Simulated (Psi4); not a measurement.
# HF/def2-TZVPP run of CH3F (fluoromethane)

What is the vertical singlet–triplet gap of CH3F (fluoromethane) at HF/def2-TZVPP? 

The results are computed with Psi4 1.11.

12 further runs of the same task are left out: 9 that didn't finish, 3 set aside as unsound or not needed.

**The experiment to reproduce.**

From NIST CCCBDB, for the gas: dipole moment 1.85 D.

The runs below are set against these values where they give the same quantity.

## Step 1: The structure to begin with

CH3F has 5 atoms, charge 0, and is taken as a singlet. SMILES: `CF`. Geometry: relaxed at PBE0-D4/def2-TZVP.

Bond lengths: C1–F2 1.376 Å, C1–H3 1.092 Å, C1–H4 1.092 Å, C1–H5 1.092 Å. Angles: F2–C1–H3 109.1°, F2–C1–H4 109.1°, F2–C1–H5 109.1°, H3–C1–H4 109.9°, H3–C1–H5 109.9°, H4–C1–H5 109.9°.

## Step 2: Energy and gradient at HF/def2-TZVPP

The input, ch3f.in:

```
memory 1.6 GB

molecule {
  C     -0.050700     0.032900     0.007800
  F      1.094100    -0.710500    -0.168600
  H     -0.918700    -0.626900    -0.058000
  H     -0.104800     0.796000    -0.772000
  H     -0.019800     0.508500     0.990700
  symmetry c1
}

set basis def2-TZVPP
set puream true
set e_convergence 1e-09
set d_convergence 1e-08
set scf_type pk

E, wfn = gradient('scf', return_wfn=True)
oeprop(wfn, 'DIPOLE', 'LOWDIN_CHARGES', 'MULLIKEN_CHARGES')
```

Launch:

```console
psi4 ch3f.in ch3f.out -n 1
```

ch3f.out:

```text
[...]
  Running in c1 symmetry.
[...]
  Nuclear repulsion =   37.451250055602642
[...]
  Multiplicity = 1
[...]
  Nalpha       = 9
  Nbeta        = 9
[...]
    Number of basis functions: 104
[...]
   @RHF iter   1:  -139.06780079262188   -5.90910e-01   2.51184e-03 ADIIS/DIIS
[...]
   @RHF iter  10:  -139.10221796260174   -4.32010e-12   3.02664e-09 DIIS
[...]
    Orbital Energies [Eh]
    ---------------------
    Doubly Occupied:
       1A    -26.274194     2A    -11.304706     3A     -1.587138
       4A     -0.952956     5A     -0.695917     6A     -0.695903
       7A     -0.675648     8A     -0.528588     9A     -0.528563
[...]
  @RHF Final Energy:  -139.10221796260174
   => Energetics <=
    Nuclear Repulsion Energy =             37.4512500556026424
    One-Electron Energy =                -266.6197124229173596
    Two-Electron Energy =                  90.0662444047129611
    Total Energy =                       -139.1022179626017419
[...]
  -Total Gradient:
     Atom            X                  Y                   Z
    ------   -----------------  -----------------  -----------------
       1       -0.001807952521     0.001098978563     0.000288405342
       2        0.011681389260    -0.007585743061    -0.001795968995
       3       -0.007448498618    -0.004072181021    -0.000309420133
       4       -0.001528674817     0.006341009978    -0.005552251819
       5       -0.000896263304     0.004217935541     0.007369235604
[...]
 Multipole Moments:
 ------------------------------------------------------------------------------------
     Multipole            Electronic (a.u.)      Nuclear  (a.u.)        Total (a.u.)
 ------------------------------------------------------------------------------------
 L = 1.  Multiply by 2.5417464519 to convert [e a0] to [Debye]
 Dipole X            :          2.4000561           -3.0609235           -0.6608674
 Dipole Y            :         -1.5587110            1.9878344            0.4291234
 Dipole Z            :         -0.3697993            0.4716312            0.1018319
 Magnitude           :                                                    0.7945202
[...]
  Mulliken Charges: (a.u.)
   Center  Symbol    Alpha    Beta     Spin     Total
       1     C     2.94396  2.94396  0.00000  0.11208
       2     F     4.65463  4.65463  0.00000 -0.30925
       3     H     0.46714  0.46714  0.00000  0.06572
       4     H     0.46714  0.46714  0.00000  0.06572
       5     H     0.46714  0.46714  0.00000  0.06573
   Total alpha =  9.00000, Total beta =  9.00000, Total charge = -0.00000
  Lowdin Charges: (a.u.)
   Center  Symbol    Alpha    Beta     Spin     Total
       1     C     3.01780  3.01780  0.00000 -0.03560
[...]
```

Run time: 17 s. Hardware: 1 thread of AMD EPYC, shared host; peak memory 0.41 GiB.

## Step 3: The triplet at the same level

The input, ch3f.dat:

```
memory 1600 mb

molecule {
  0 3
  C
  F 1 r2
  H 1 r3 2 a3
  H 1 r4 3 a4 2 d4
  H 1 r5 3 a5 4 d5

  r2 = 1.376346
  r3 = 1.092286
  a3 = 109.08614
  r4 = 1.092399
  a4 = 109.85294
  d4 = 119.52673
  r5 = 1.092356
  a5 = 109.85749
  d5 = 120.94754
  symmetry c1
}

set reference uhf
set puream true
set e_convergence 1e-09
set d_convergence 1e-08
set scf_type pk
set maxiter 100

result, w = gradient("hf/def2-TZVPP", return_wfn=True)
oeprop(w, "MULLIKEN_CHARGES", "DIPOLE", "MAYER_INDICES")
print_variables()
```

Launch:

```console
psi4 ch3f.dat ch3f.out -n 1
```

ch3f.out, cut to the lines that bear on the results:

```text
[...]
  Running in c1 symmetry.
[...]
  Nuclear repulsion =   37.451250004556712
[...]
  Multiplicity = 3
[...]
  Nalpha       = 10
  Nbeta        = 8
[...]
    Number of basis functions: 104
[...]
   @UHF iter   1:  -138.67718743361030   -2.00297e-01   2.33555e-03 ADIIS/DIIS
[...]
   @UHF iter  78:  -138.74308534818087   -1.13687e-12   8.77895e-09 DIIS
[...]
   @S^2 Observed:                2.010068831E+00
[...]
  @UHF Final Energy:  -138.74308534818087
   => Energetics <=
    Nuclear Repulsion Energy =             37.4512500045567123
    One-Electron Energy =                -264.6619194996521856
    Two-Electron Energy =                  88.4675841469146178
    Total Energy =                       -138.7430853481808697
  UHF NO Occupations:
  HONO-2 :    8  A 1.9980167
  HONO-1 :    9  A 1.0000000
[...]
  -Total Gradient:
     Atom            X                  Y                   Z
    ------   -----------------  -----------------  -----------------
       1        0.000457182725    -0.028366275619     0.242094723583
       2       -0.000113308740     0.007355496489    -0.197180562094
       3       -0.000120667742     0.010133262467    -0.013281353441
       4       -0.005159692589     0.005443962764    -0.015797606963
       5        0.004936486345     0.005433553900    -0.015835201085
[...]
 Multipole Moments:
 ------------------------------------------------------------------------------------
     Multipole            Electronic (a.u.)      Nuclear  (a.u.)        Total (a.u.)
 ------------------------------------------------------------------------------------
 L = 1.  Multiply by 2.5417464519 to convert [e a0] to [Debye]
 Dipole X            :          0.0008925           -0.0000459            0.0008466
 Dipole Y            :         -0.0617823           -0.0001292           -0.0619115
 Dipole Z            :          3.8668515           -3.6801054            0.1867460
 Magnitude           :                                                    0.1967431
[...]
  Mulliken Charges: (a.u.)
   Center  Symbol    Alpha    Beta     Spin     Total
       1     C     4.02593  2.87785  1.14808 -0.90378
       2     F     4.58583  3.88039  0.70544  0.53379
       3     H     0.43574  0.47054 -0.03481  0.09372
[...]
```

Wall time 28 s (1 thread of AMD EPYC, shared host); peak memory 0.41 GiB.

## Step 4: What came out

At HF/def2-TZVPP:

| quantity | value |
| --- | --- |
| singlet: total energy | -139.10222 Eh |
| singlet: dipole moment | 2.02 D |
| singlet: HOMO energy | -14.38 eV |
| singlet: LUMO energy | 4.19 eV |
| singlet: HOMO–LUMO gap | 18.57 eV |
| singlet: largest force on an atom | 0.722 eV/Å |
| triplet: total energy | -138.74309 Eh |
| triplet: dipole moment | 0.50 D |
| triplet: HOMO energy (highest over α and β) | -3.19 eV |
| triplet: LUMO energy (lowest over α and β) | -1.46 eV |
| triplet: ⟨S²⟩ | 2.010 |
| triplet: largest force on an atom | 12.534 eV/Å |
| vertical energy of the triplet above the singlet | 9.772 eV |

What this shows: At this shape the triplet lies 9.77 eV (943 kJ/mol) above the singlet. The largest force (singlet) is 0.72 eV/Å: the shape isn't a stationary point for this species at this level. At HF/def2-TZVPP: Experiment gives 1.85 D for the dipole moment (NIST CCCBDB), so the computed value is 0.17 D (9 %) too high.
